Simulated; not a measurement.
**Work function of some fcc solids**

Method: LDA (PAW), on relaxed but unreconstructed 1×1 slabs of 6 to 24 atoms. Clean Au(110), Au(111) and Ir(110) reconstruct in reality, so their deviations can also hold this difference in structure. References are measured values at room or unstated temperature, uncorrected, so that the deviations hold thermal and zero-point effects besides the level's error. The table is a random draw of 10 from 21 values with such references.

Values in eV.

| solid | reference | LDA | deviation (eV) |
|---|---|---|---|
| fcc Cu (211) | 4.53† | 4.91 | +0.38 |
| fcc Al (100) | 4.31 (4.31–4.42) | 4.39 | +0.080 |
| fcc Au (110) | 5.16 | 5.37 | +0.21 |
| fcc Au (111) | 5.33 | 5.58 | +0.25 |
| fcc Rh (110) | 4.86 | 4.96 | +0.100 |
| fcc Al (110) | 4.23 (4.06–4.23) | 4.19 | -0.040 |
| fcc Pd (100) | 5.48 (5.30–5.65) | 5.51 | +0.030 |
| fcc Ag (100) | 4.36 | 4.70 | +0.34 |
| fcc Pt (111) | 5.91 (5.91–6.10) | ? | ? |
| fcc Ir (110) | 5.42† | 5.30 | -0.12 |

Q: Estimate the withheld LDA value.

A: The deviations of the other rows run from -0.12 eV to +0.38 eV, with a median of +0.10 eV; carried to the reference 5.91 it gives 6.01 eV. The run gives 6.06 eV (+0.15 eV); the row was picked among those where that median comes within half of the row's own deviation. Over these 10 values the mean deviation is +0.14 eV, the mean absolute deviation 0.17 eV (median 0.13 eV), and the worst case fcc Cu (211) at +0.38 eV (its reference is marked and can be at fault), while the 8 unmarked rows have a mean absolute deviation of 0.15 eV; the value is too high in 8 of 10 cases. Over all 21 the mean deviation is +0.14 eV and the mean absolute deviation 0.18 eV (median 0.15 eV).

Spin–orbit coupling is left out, also for the solids with elements from indium on (fcc Au, fcc Pt, fcc Ir); its size isn't shown.

† marks references with one source in our tables, § those from which another value on file, of any temperature, differs by over 15 %.

Brackets give the range of our sources, which can hold other temperatures.

Differences are worked out from the printed values.

Each level is taken at its own relaxed cell. The program's density-functional and Hartree–Fock values are scalar-relativistic unless marked +SOC, with PAW data made under PBE.

Not in this set, of the fcc solids with a reference value in our tables and a result at some level: 5 for no value at LDA (not run, a failed fit, an unstable or unbound cell, or a value held back for tests); 2 for a magnetic order that the level lost (LDA); 2 for a structure that the level left (LDA); 1 for a run that failed a test (LDA). These can be a level's worst cases. Values held back for tests aren't counted. Layered and molecular crystals are counted apart. The metals Ce to Yb are counted apart.

References as tabulated in Patra et al. (2017), arXiv:1702.08515; Tran et al. (2019), arXiv:1902.07811.

The program is an electronic-structure code.
